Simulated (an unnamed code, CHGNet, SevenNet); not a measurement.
# Ladder of methods for the formation enthalpy of rock-salt HfC

Reference value: -1.171 ± 0.03 eV/atom (measured, 298 K, copied from a table, unchecked, not corrected to a static lattice; as tabulated in Wang et al. (2021), doi:10.1038/s41598-021-94550-5).

| level (code) | value (eV/atom) | difference (eV/atom) |
|---|---|---|
| CHGNet 0.3.0 | -0.917 | +0.254 |
| CHGNet-r²SCAN | -1.127 | +0.044 |
| SevenNet-l3i5 | -0.940 | +0.231 |
| LDA (unnamed code) | -1.018 | +0.153 |
| PBE (unnamed code) | -0.918 | +0.253 |
| PBEsol (unnamed code) | -0.995 | +0.176 |
| r²SCAN (unnamed code) | -1.086 | +0.085 |
| HSE06 (unnamed code) | -1.029 | +0.142 |
| PBE0 (unnamed code) | -1.028 | +0.143 |
| r²SCAN0 (unnamed code) | -1.126 | +0.045 |
| r²SCANh (unnamed code) | -1.103 | +0.068 |

Once the reference is moved by up to 0.100 eV/atom (a margin picked here for doubts on the reference and the settings, and for temperature and zero-point motion) and values within 0.010 eV/atom count as equal, the nearest can be CHGNet-r²SCAN (+0.044 eV/atom), r²SCAN0 (+0.045 eV/atom), r²SCANh (+0.068 eV/atom) or r²SCAN (+0.085 eV/atom). By the same margin the farthest can be CHGNet 0.3.0 (+0.254 eV/atom) or PBE (+0.253 eV/atom).

The measured value isn't corrected to a static lattice, so vibrations enter the comparison.  Density-functional levels without +SOC have no spin–orbit coupling, which shifts binding energies of heavy elements. HSE06: exact exchange on metals is sensitive to the k mesh and can open a false gap. HSE06: the run warned that the count of filled bands differs between k points. Each level is taken at its own relaxed cell. Cutoffs differ between the levels. The unnamed code's density-functional and Hartree–Fock values are scalar-relativistic unless marked +SOC, with PAW data made under PBE.

Machine-learned potentials (CHGNet 0.3.0, CHGNet-r²SCAN, SevenNet-l3i5) are trained on DFT data: a solid inside that data is no test of them.

Differences are worked out from the printed values.

The unnamed code is a quantum-chemistry and plane-wave program.
